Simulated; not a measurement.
# CHBSi+ (doublet): correlated methods under varied settings, part 2 of 2

Gaussian basis; the settings change from run to run. Earlier steps stand in the parts before.

## Step 7: MRCISD+Q(relaxed)(1,4)/6-31G

Contents of in.yaml:

```yaml
crystal:
  periodic: [false, false, false]
  atoms:
    - {symbol: B, position_ang: [0.000000, 0.000000, 0.806500]}
    - {symbol: C, position_ang: [0.000000, 0.000000, -0.556100]}
    - {symbol: Si, position_ang: [0.000000, 0.000000, -2.231400]}
    - {symbol: H, position_ang: [0.000000, 0.000000, 1.981000]}
basis:
  gaussian: {orbitals: 6-31G}
total_charge: 1
magnetization: {spin_polarized: false, initial_magnetization: 1}
correlation: {method: fic_mrcisd_q_relaxed, electrons: outside_noble_gas, active_space: {window: {electrons: 1, orbitals: 4}}}
accuracy: high
```

The run is started by

```
dft run in.yaml --threads 1 --pin off --events-out ev --progress --plain --max-ram 2393MiB
```

Log:

```text
Functional definition: HF
  name "HF"
  cite "Fock, Z. Phys. 61, 126 (1930) doi:10.1007/BF01340294"
  parent pbe
  exchange = exact_x
  correlation = 0
730 factors; integrals over basis functions are off by at most 3.8e-9 eV
mean field evaluation 1: about -9558.0910 eV, gradient 4.9e1 eV
mean field evaluation 2: about -9558.0978 eV, gradient 4.9e1 eV
mean field evaluation 4: about -9567.3589 eV, gradient 1.1e1 eV
mean field evaluation 8: about -9567.8989 eV, gradient 1.4e-1 eV
mean field evaluation 16: about -9558.0910 eV, gradient 4.9e1 eV
mean field evaluation 32: about -9566.5108 eV, gradient 1.2e-4 eV
mean field evaluation 64: about -9567.8992 eV, gradient 5.1e-7 eV
mean field evaluation 96: about -9566.5152 eV, gradient 3.5e-3 eV
mean field -9567.89916437 eV, -351.6138089357 hartree, gradient 1.5e-8 eV, S^2 0.750000; 7 other end points of the search recorded, 0 dependent functions left out
reference -9567.89916437 eV, -351.6138089357 hartree; 13, 12 occupied and 20, 21 virtual orbitals, 730 factors
state -9567.89916437 eV, -351.6138089357 hartree
contracted CI cycle   1: correlation 0.00000000 eV, 0.0000000000 hartree, residual 1.48e1 eV
contracted CI cycle   2: correlation -3.85040351 eV, -0.1414997189 hartree, residual 2.88e0 eV
contracted CI cycle   3: correlation -4.08242288 eV, -0.1500262736 hartree, residual 8.89e-1 eV
contracted CI cycle   4: correlation -4.10305611 eV, -0.1507845310 hartree, residual 2.98e-1 eV
contracted CI cycle   5: correlation -4.10541978 eV, -0.1508713941 hartree, residual 1.04e-1 eV
contracted CI cycle   6: correlation -4.10572068 eV, -0.1508824519 hartree, residual 3.61e-2 eV
contracted CI cycle   7: correlation -4.10575860 eV, -0.1508838456 hartree, residual 1.30e-2 eV
contracted CI cycle   8: correlation -4.10576362 eV, -0.1508840302 hartree, residual 4.48e-3 eV
contracted CI cycle   9: correlation -4.10576425 eV, -0.1508840533 hartree, residual 1.72e-3 eV
contracted CI cycle  10: correlation -4.10576434 eV, -0.1508840567 hartree, residual 6.92e-4 eV
contracted CI cycle  11: correlation -4.10576436 eV, -0.1508840571 hartree, residual 2.43e-4 eV
contracted CI cycle  12: correlation -4.10576436 eV, -0.1508840572 hartree, residual 7.96e-5 eV
contracted CI cycle  13: correlation -4.10576436 eV, -0.1508840572 hartree, residual 2.83e-5 eV
contracted CI cycle  14: correlation -4.10576436 eV, -0.1508840572 hartree, residual 1.23e-5 eV
contracted CI cycle  15: correlation -4.10576436 eV, -0.1508840572 hartree, residual 4.94e-6 eV
contracted CI cycle  16: correlation -4.10576436 eV, -0.1508840572 hartree, residual 2.30e-6 eV
state -9567.89916437 eV, -351.6138089357 hartree; corrected -9572.42275450 eV, -351.7800478067 hartree
state -9566.51079417 eV, -351.5627872720 hartree
contracted CI cycle   1: correlation 0.00000000 eV, 0.0000000000 hartree, residual 1.62e1 eV
contracted CI cycle   2: correlation -4.56245149 eV, -0.1676669996 hartree, residual 3.40e0 eV
contracted CI cycle   3: correlation -4.87641607 eV, -0.1792049854 hartree, residual 1.04e0 eV
contracted CI cycle   4: correlation -4.90373438 eV, -0.1802089146 hartree, residual 3.86e-1 eV
contracted CI cycle   5: correlation -4.90814162 eV, -0.1803708778 hartree, residual 1.53e-1 eV
contracted CI cycle   6: correlation -4.90884112 eV, -0.1803965840 hartree, residual 5.12e-2 eV
contracted CI cycle   7: correlation -4.90891406 eV, -0.1803992642 hartree, residual 1.73e-2 eV
contracted CI cycle   8: correlation -4.90892183 eV, -0.1803995498 hartree, residual 5.33e-3 eV
contracted CI cycle   9: correlation -4.90892265 eV, -0.1803995800 hartree, residual 1.81e-3 eV
contracted CI cycle  10: correlation -4.90892274 eV, -0.1803995834 hartree, residual 6.81e-4 eV
contracted CI cycle  11: correlation -4.90892276 eV, -0.1803995839 hartree, residual 2.07e-4 eV
contracted CI cycle  12: correlation -4.90892276 eV, -0.1803995839 hartree, residual 7.21e-5 eV
contracted CI cycle  13: correlation -4.90892276 eV, -0.1803995839 hartree, residual 2.60e-5 eV
contracted CI cycle  14: correlation -4.90892276 eV, -0.1803995839 hartree, residual 9.33e-6 eV
contracted CI cycle  15: correlation -4.90892276 eV, -0.1803995839 hartree, residual 3.13e-6 eV
contracted CI cycle  16: correlation -4.90892276 eV, -0.1803995839 hartree, residual 1.18e-6 eV
contracted CI cycle  17: correlation -4.90892276 eV, -0.1803995839 hartree, residual 4.92e-7 eV
state -9566.51079417 eV, -351.5627872720 hartree; corrected -9572.06161026 eV, -351.7667760007 hartree
state -9567.89916437 eV, -351.6138089357 hartree; corrected -9572.42275450 eV, -351.7800478067 hartree
WARN: 3 active orbitals are nearly empty or full. The corrections depend on them more than the energy does, and are more stable in an active space without them
Total energy: -9572.42275450 eV, -351.7800478067 hartree
```

Run time: 2.8 s. Hardware: 1 thread of Intel Xeon 6975P-C, shared host.

From the report: 2 determinants; active occupations 1.00, 0.00, 0.00, 0.00. The report marks this result as in doubt.

## Step 8: CCSD on UHF/def2-mTZVP

Contents of in.yaml:

```yaml
crystal:
  periodic: [false, false, false]
  atoms:
    - {symbol: B, position_ang: [0.000000, 0.000000, 0.806500]}
    - {symbol: C, position_ang: [0.000000, 0.000000, -0.556100]}
    - {symbol: Si, position_ang: [0.000000, 0.000000, -2.231400]}
    - {symbol: H, position_ang: [0.000000, 0.000000, 1.981000]}
basis:
  gaussian: {orbitals: def2-mTZVP}
total_charge: 1
magnetization: {spin_polarized: true, initial_magnetization: 1}
correlation: {method: ccsd, electrons: outside_noble_gas}
output: {forces: true}
```

Same command.

Log:

```text
Functional definition: HF
  name "HF"
  cite "Fock, Z. Phys. 61, 126 (1930) doi:10.1007/BF01340294"
  parent pbe
  exchange = exact_x
  correlation = 0
566 factors; integrals over basis functions are off by at most 1.2e-3 eV
mean field evaluation 1: about -9558.1656 eV, gradient 4.2e1 eV
mean field evaluation 2: about -9558.1740 eV, gradient 4.2e1 eV
mean field evaluation 4: about -9568.1143 eV, gradient 6.5e0 eV
mean field evaluation 8: about -9568.5641 eV, gradient 5.8e-1 eV
mean field evaluation 16: about -9568.8258 eV, gradient 4.6e-4 eV
mean field evaluation 32: about -9570.0899 eV, gradient 1.2e-6 eV
mean field evaluation 64: about -9568.3760 eV, gradient 6.0e-1 eV
mean field evaluation 96: about -9568.4249 eV, gradient 3.8e-1 eV
mean field evaluation 128: about -9570.0899 eV, gradient 4.6e-4 eV
mean field evaluation 160: about -9570.0439 eV, gradient 6.6e-1 eV
mean field evaluation 192: about -9566.7990 eV, gradient 7.9e0 eV
mean field evaluation 224: about -9568.4697 eV, gradient 3.6e-1 eV
mean field evaluation 256: about -9568.8258 eV, gradient 3.9e-3 eV
mean field evaluation 288: about -9566.1393 eV, gradient 3.1e-3 eV
mean field evaluation 320: about -9567.1713 eV, gradient 1.3e-1 eV
mean field evaluation 352: about -9564.9304 eV, gradient 1.2e1 eV
mean field evaluation 384: about -9565.9058 eV, gradient 6.1e0 eV
mean field evaluation 416: about -9570.0898 eV, gradient 3.2e-2 eV
mean field evaluation 448: about -9566.2779 eV, gradient 7.0e0 eV
mean field evaluation 480: about -9565.7870 eV, gradient 7.1e0 eV
mean field evaluation 512: about -9565.6126 eV, gradient 1.2e-3 eV
mean field evaluation 544: about -9564.7204 eV, gradient 2.2e0 eV
mean field evaluation 576: about -9563.2296 eV, gradient 5.5e0 eV
mean field evaluation 608: about -9567.1088 eV, gradient 1.5e0 eV
mean field evaluation 640: about -9566.2668 eV, gradient 9.8e-2 eV
mean field evaluation 672: about -9566.2834 eV, gradient 8.8e-2 eV
mean field evaluation 704: about -9565.9668 eV, gradient 3.2e-3 eV
mean field evaluation 736: about -9568.6505 eV, gradient 1.4e0 eV
mean field -9570.08986596 eV, -351.6943157343 hartree, gradient 1.2e-6 eV, S^2 0.756191; 14 other end points of the search recorded, 0 dependent functions left out
determinant -9570.08986596 eV, -351.6943157343 hartree, with singles and doubles -9576.90855737 eV, -351.9448980216 hartree
determinant -9568.82576367 eV, -351.6478608318 hartree, with singles and doubles -9575.90174503 eV, -351.9078983507 hartree
determinant -9567.17362919 eV, -351.5871460097 hartree, with singles and doubles -9573.24996193 eV, -351.8104471190 hartree
determinant -9566.77984614 eV, -351.5726747494 hartree, with singles and doubles -9572.96437654 eV, -351.7999520497 hartree
7 core orbitals not correlated: weight in the atoms' cores, before any rotation towards them, 1.000 or more for the frozen orbitals, at most 0.000 for the correlated occupied ones
reference -9570.08986596 eV, -351.6943157343 hartree; 6, 5 occupied and 50, 51 virtual orbitals, 566 factors
second order -5.88882967 eV of doubles, -0.00000000 eV of singles
cycle   1  -6.79037249 eV  change   -1.6e-1 eV  update   1.7e-2
cycle   2  -6.80285446 eV  change   -1.2e-2 eV  update   4.4e-3
cycle   3  -6.80409250 eV  change   -1.2e-3 eV  update   1.5e-3
cycle   4  -6.80527515 eV  change   -1.2e-3 eV  update   5.0e-4
cycle   5  -6.80541916 eV  change   -1.4e-4 eV  update   2.1e-4
cycle   6  -6.80544818 eV  change   -2.9e-5 eV  update   7.3e-5
cycle   7  -6.80546653 eV  change   -1.8e-5 eV  update   2.9e-5
cycle   8  -6.80546278 eV  change    3.8e-6 eV  update   1.2e-5
cycle   9  -6.80545803 eV  change    4.7e-6 eV  update   5.1e-6
cycle  10  -6.80545680 eV  change    1.2e-6 eV  update   2.0e-6
cycle  11  -6.80545685 eV  change   -5.1e-8 eV  update   8.9e-7
cycle  12  -6.80545717 eV  change   -3.2e-7 eV  update   3.6e-7
cycle  13  -6.80545720 eV  change   -3.1e-8 eV  update   1.5e-7
cycle  14  -6.80545718 eV  change    2.1e-8 eV  update   7.5e-8
the calculation of the forces begins
Total energy: -9576.89532314 eV, -351.9444116727 hartree
Atom 0 at     0.000000     0.000000     0.806500 Å, force    -0.000000    -0.000000     2.495959 eV/Å
Atom 1 at     0.000000     0.000000    -0.556100 Å, force     0.000000    -0.000000     0.678134 eV/Å
Atom 2 at     0.000000     0.000000    -2.231400 Å, force     0.000000     0.000000    -2.974524 eV/Å
Atom 3 at     0.000000     0.000000     1.981000 Å, force     0.000000    -0.000000    -0.199568 eV/Å
Dipole moment:    -0.000000    -0.000000     0.257769 e Å
```

Wall time 10 s (1 thread of Intel Xeon 6975P-C, shared host); peak memory 0.25 GiB.

From the report: ⟨S²⟩ of the determinant 0.756 (pure doublet: 0.75); correlation -6.8055 eV; T1 0.017; largest double amplitude 0.07.

## Step 9: CCSDT on ROHF/6-31G

Contents of in.yaml:

```yaml
crystal:
  periodic: [false, false, false]
  atoms:
    - {symbol: B, position_ang: [0.000000, 0.000000, 0.806500]}
    - {symbol: C, position_ang: [0.000000, 0.000000, -0.556100]}
    - {symbol: Si, position_ang: [0.000000, 0.000000, -2.231400]}
    - {symbol: H, position_ang: [0.000000, 0.000000, 1.981000]}
basis:
  gaussian: {orbitals: 6-31G}
total_charge: 1
magnetization: {spin_polarized: false, initial_magnetization: 1}
hamiltonian: {pseudopotentials: {relativity: none}}
correlation: {method: ccsdt, electrons: valence}
scf: {lower_state_search: light}
```

Same command.

Log:

```text
Functional definition: HF
  name "HF"
  cite "Fock, Z. Phys. 61, 126 (1930) doi:10.1007/BF01340294"
  parent pbe
  exchange = exact_x
  correlation = 0
698 factors; integrals over basis functions are off by at most 6.9e-8 eV
mean field evaluation 1: about -9558.0912 eV, gradient 4.9e1 eV
mean field evaluation 2: about -9558.0979 eV, gradient 4.9e1 eV
mean field evaluation 4: about -9567.3589 eV, gradient 1.1e1 eV
mean field evaluation 8: about -9567.8989 eV, gradient 1.4e-1 eV
mean field evaluation 16: about -9567.8772 eV, gradient 1.8e0 eV
mean field evaluation 32: about -9566.5103 eV, gradient 2.2e-2 eV
mean field evaluation 64: about -9560.9518 eV, gradient 3.6e0 eV
mean field evaluation 96: about -9567.8729 eV, gradient 2.4e0 eV
mean field evaluation 128: about -9560.4114 eV, gradient 5.5e-3 eV
mean field evaluation 160: about -9567.8991 eV, gradient 6.2e-2 eV
mean field evaluation 192: about -9562.8973 eV, gradient 2.9e-3 eV
mean field evaluation 224: about -9558.8920 eV, gradient 1.2e-1 eV
mean field evaluation 256: about -9558.3817 eV, gradient 7.4e0 eV
mean field evaluation 288: about -9558.5073 eV, gradient 3.3e-4 eV
mean field evaluation 320: about -9557.4749 eV, gradient 5.6e-3 eV
mean field evaluation 352: about -9555.8211 eV, gradient 3.6e-2 eV
mean field evaluation 384: about -9560.4046 eV, gradient 4.7e-2 eV
mean field -9567.89916434 eV, -351.6138089346 hartree, gradient 2.9e-6 eV, S^2 0.750000; 7 other end points of the search recorded, 0 dependent functions left out
mean field evaluation 416: about -9567.2527 eV, gradient 4.8e0 eV
mean field evaluation 448: about -9564.9343 eV, gradient 2.7e0 eV
mean field evaluation 480: about -9567.6666 eV, gradient 1.7e0 eV
determinant -9567.89916434 eV, -351.6138089346 hartree, with singles and doubles -9572.33416004 eV, -351.7767920202 hartree
determinant -9566.51079415 eV, -351.5627872713 hartree, with singles and doubles -9571.92751185 eV, -351.7618479750 hartree
determinant -9560.41140127 eV, -351.3386387171 hartree, with singles and doubles -9566.33703354 eV, -351.5564016864 hartree
determinant -9567.89916434 eV, -351.6138089346 hartree, with singles and doubles -9572.33461331 eV, -351.7768086779 hartree
determinant -9566.51079415 eV, -351.5627872713 hartree, with singles and doubles -9571.92849626 eV, -351.7618841515 hartree
mean field evaluation 512: about -9567.8992 eV, gradient 1.7e-6 eV
7 core orbitals not correlated: weight in the atoms' cores, before any rotation towards them, 1.000 or more for the frozen orbitals, at most 0.000 for the correlated occupied ones
reference -9567.89916434 eV, -351.6138089346 hartree; 6, 5 occupied and 20, 21 virtual orbitals, 698 factors
second order -3.67015214 eV of doubles, -0.01496217 eV of singles
cycle   1  -4.12376068 eV  change   -4.4e-1 eV  update   9.0e-2
cycle   2  -4.46881546 eV  change   -3.5e-1 eV  update   4.3e-2
cycle   3  -4.63908766 eV  change   -1.7e-1 eV  update   2.2e-2
cycle   4  -4.63608915 eV  change    3.0e-3 eV  update   6.3e-3
cycle   5  -4.63792281 eV  change   -1.8e-3 eV  update   3.1e-3
cycle   6  -4.64066949 eV  change   -2.7e-3 eV  update   1.4e-3
cycle   7  -4.64059927 eV  change    7.0e-5 eV  update   7.7e-4
cycle   8  -4.64061562 eV  change   -1.6e-5 eV  update   3.5e-4
cycle   9  -4.64069535 eV  change   -8.0e-5 eV  update   1.5e-4
cycle  10  -4.64063889 eV  change    5.6e-5 eV  update   8.5e-5
cycle  11  -4.64065623 eV  change   -1.7e-5 eV  update   5.1e-5
cycle  12  -4.64065368 eV  change    2.6e-6 eV  update   2.8e-5
cycle  13  -4.64066004 eV  change   -6.4e-6 eV  update   1.7e-5
cycle  14  -4.64067603 eV  change   -1.6e-5 eV  update   9.0e-6
cycle  15  -4.64067727 eV  change   -1.2e-6 eV  update   4.7e-6
cycle  16  -4.64067730 eV  change   -3.1e-8 eV  update   2.7e-6
cycle  17  -4.64067611 eV  change    1.2e-6 eV  update   1.5e-6
cycle  18  -4.64067503 eV  change    1.1e-6 eV  update   8.2e-7
Total energy: -9572.53983938 eV, -351.7843505965 hartree
```

It took 3.6 s on 1 thread of Intel Xeon 6975P-C, shared host.

From the report: correlation -4.6407 eV; T1 0.020; largest double amplitude 0.08.

## Step 10: CCSD on UHF/cc-pVDZ

Contents of in.yaml:

```yaml
crystal:
  periodic: [false, false, false]
  atoms:
    - {symbol: B, position_ang: [0.000000, 0.000000, 0.806500]}
    - {symbol: C, position_ang: [0.000000, 0.000000, -0.556100]}
    - {symbol: Si, position_ang: [0.000000, 0.000000, -2.231400]}
    - {symbol: H, position_ang: [0.000000, 0.000000, 1.981000]}
basis:
  gaussian: {orbitals: cc-pVDZ}
total_charge: 1
magnetization: {spin_polarized: true, initial_magnetization: 1}
correlation: {method: ccsd, electrons: outside_noble_gas}
```

Launched as before.

Log:

```text
Functional definition: HF
  name "HF"
  cite "Fock, Z. Phys. 61, 126 (1930) doi:10.1007/BF01340294"
  parent pbe
  exchange = exact_x
  correlation = 0
495 factors; integrals over basis functions are off by at most 1.2e-3 eV
mean field evaluation 1: about -9558.9402 eV, gradient 3.8e1 eV
mean field evaluation 2: about -9558.9452 eV, gradient 3.8e1 eV
mean field evaluation 4: about -9567.8089 eV, gradient 5.3e0 eV
mean field evaluation 8: about -9568.1563 eV, gradient 5.5e-1 eV
mean field evaluation 16: about -9568.4104 eV, gradient 3.5e-4 eV
mean field evaluation 32: about -9569.6456 eV, gradient 2.4e-5 eV
mean field evaluation 64: about -9568.0451 eV, gradient 3.2e-1 eV
mean field evaluation 96: about -9568.4104 eV, gradient 2.7e-6 eV
mean field evaluation 128: about -9566.4129 eV, gradient 3.9e-1 eV
mean field evaluation 160: about -9566.2662 eV, gradient 3.1e0 eV
mean field evaluation 192: about -9568.0959 eV, gradient 4.1e0 eV
mean field evaluation 224: about -9568.0383 eV, gradient 3.0e-1 eV
mean field evaluation 256: about -9568.1574 eV, gradient 1.4e0 eV
mean field evaluation 288: about -9566.4089 eV, gradient 4.2e-1 eV
mean field evaluation 320: about -9568.0832 eV, gradient 2.1e0 eV
mean field evaluation 352: about -9566.7614 eV, gradient 8.6e-4 eV
mean field evaluation 384: about -9565.6555 eV, gradient 8.7e-1 eV
mean field evaluation 416: about -9569.6456 eV, gradient 9.6e-4 eV
mean field evaluation 448: about -9566.4133 eV, gradient 1.9e-2 eV
mean field evaluation 480: about -9565.1789 eV, gradient 7.6e-4 eV
mean field evaluation 512: about -9564.8451 eV, gradient 8.4e-1 eV
mean field evaluation 544: about -9564.7106 eV, gradient 6.2e0 eV
mean field evaluation 576: about -9566.7603 eV, gradient 2.4e-1 eV
mean field evaluation 608: about -9565.8893 eV, gradient 4.6e-3 eV
mean field evaluation 640: about -9562.5942 eV, gradient 8.6e-1 eV
mean field evaluation 672: about -9565.8905 eV, gradient 9.3e-3 eV
mean field evaluation 704: about -9565.5627 eV, gradient 3.9e-4 eV
mean field evaluation 736: about -9568.4033 eV, gradient 1.2e-1 eV
mean field evaluation 768: about -9569.6329 eV, gradient 7.0e-1 eV
mean field evaluation 800: about -9569.6442 eV, gradient 2.4e-1 eV
mean field evaluation 832: about -9564.5330 eV, gradient 8.2e0 eV
mean field evaluation 864: about -9566.1625 eV, gradient 5.0e0 eV
mean field evaluation 896: about -9565.8867 eV, gradient 1.8e-1 eV
mean field evaluation 928: about -9566.7614 eV, gradient 2.7e-3 eV
mean field evaluation 960: about -9565.8860 eV, gradient 2.2e-1 eV
mean field evaluation 992: about -9565.7489 eV, gradient 1.7e0 eV
mean field evaluation 1024: about -9565.3763 eV, gradient 2.7e0 eV
mean field evaluation 1056: about -9566.4133 eV, gradient 7.0e-6 eV
mean field -9569.64560934 eV, -351.6779896046 hartree, gradient 2.0e-6 eV, S^2 0.756620; 16 other end points of the search recorded, 0 dependent functions left out
determinant -9569.64560934 eV, -351.6779896046 hartree, with singles and doubles -9576.52385347 eV, -351.9307604141 hartree
determinant -9568.41036888 eV, -351.6325953548 hartree, with singles and doubles -9575.61889012 eV, -351.8975036242 hartree
determinant -9566.76140492 eV, -351.5719970469 hartree, with singles and doubles -9572.93004045 eV, -351.7986902216 hartree
determinant -9566.41334820 eV, -351.5592061984 hartree, with singles and doubles -9572.61172665 eV, -351.7869924051 hartree
7 core orbitals not correlated: weight in the atoms' cores, before any rotation towards them, 1.000 or more for the frozen orbitals, at most 0.000 for the correlated occupied ones
reference -9569.64560934 eV, -351.6779896046 hartree; 6, 5 occupied and 38, 39 virtual orbitals, 495 factors
second order -5.87057719 eV of doubles, -0.00000000 eV of singles
cycle   1  -6.87832422 eV  change   -8.0e-5 eV  update   4.5e-4
cycle   2  -6.87837008 eV  change   -4.6e-5 eV  update   2.6e-4
cycle   3  -6.87837220 eV  change   -2.1e-6 eV  update   1.3e-4
cycle   4  -6.87838320 eV  change   -1.1e-5 eV  update   2.9e-5
cycle   5  -6.87841492 eV  change   -3.2e-5 eV  update   9.8e-6
cycle   6  -6.87842933 eV  change   -1.4e-5 eV  update   3.7e-6
cycle   7  -6.87842746 eV  change    1.9e-6 eV  update   1.6e-6
Total energy: -9576.52403680 eV, -351.9307671514 hartree
```

Run time: 6.5 s. Hardware: 1 thread of Intel Xeon 6975P-C, shared host.

From the report: ⟨S²⟩ of the determinant 0.757 (pure doublet: 0.75); correlation -6.8784 eV; T1 0.016; largest double amplitude 0.07.

## Step 11: The runs in one table

Where basis and cores are those of an earlier UCCSDT(Q)/cc-pVDZ run (-9576.8574 eV), and the records show the same count of frozen orbitals and kind of state, the miss against it is given; a blank cell means that this couldn't be shown. † marks a result that the program doubts.

```csv
level,correlated,functions,energy (eV),from UCCSDT(Q) (meV),time
CCSD(T) on ROHF/6-31G*,valence,51,-9576.2007,,4.1 s
BCCD(T) on ROHF/cc-pVDZ,outside noble gas,51,-9576.7972,60.1,13 s
BCCD(T) on UHF/cc-pVDZ,valence,51,-9576.7975,59.9,11 s
"CASCI(1,3)/6-31G",,33,-9567.8991,,0.45 s
CCSD(T) on ROHF/cc-pVDZ,outside noble gas,51,-9576.7955,61.8,0.66 s
"MRCISD+Q(relaxed)(1,4)/6-31G †",outside noble gas,33,-9572.4228,,2.8 s
CCSD on UHF/def2-mTZVP,outside noble gas,63,-9576.8953,,10 s
CCSDT on ROHF/6-31G,valence,33,-9572.5398,,3.6 s
CCSD on UHF/cc-pVDZ,outside noble gas,51,-9576.5240,333.3,6.5 s
```

## Step 12: Summary of results

This closing draws on all 2 parts.

```
quantity                          value
    runs                              9
quickest       CASCI(1,3)/6-31G, 0.45 s
 slowest  BCCD(T) on ROHF/cc-pVDZ, 13 s
```

**Reading.** Total energies in different bases, with other cores or another treatment of relativity can't be set against each other. BCCD(T) on ROHF/cc-pVDZ took 29 times as long as CASCI(1,3)/6-31G; the jobs differ in more than the method. Among the correlated runs with a miss given, it spans +60 to +333 meV.
